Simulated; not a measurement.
For 1T (CdI2-type) HfS₂, PBE-D4 (PAW) gives:

| Quantity | Result |
|---|---|
| equilibrium lattice constant a | 3.616 Å |
| c axis length | 5.861 Å |

### Question
What does PBE0-D4 (plane waves, PAW) give for the same quantities?

### Answer

- lattice constant a: 3.619 Å (goes up by 0.1 %)
- lattice parameter c: 5.854 Å (shrinks by 0.1 %)

For comparison: lattice constant a 3.635 Å (measured, temperature not stated, not corrected to a static lattice; as tabulated in Björkman (2014), arXiv:1406.2436); lattice parameter c 5.83 Å (measured, temperature not stated, zero-point anharmonic expansion removed (computed with revB86b-DF2); no thermal correction; as tabulated in Björkman (2014), arXiv:1406.2436).

Changes are worked out from the printed values.

Unless a cell is named, each level is at its own relaxed cell (PBE-D4 22.12, PBE0-D4 22.13 Å³/atom).

Levels without +SOC leave out spin–orbit coupling, which shifts energies and cells of such heavy elements.

The program's density-functional and Hartree–Fock values are scalar-relativistic unless marked +SOC, with PAW data made under PBE.
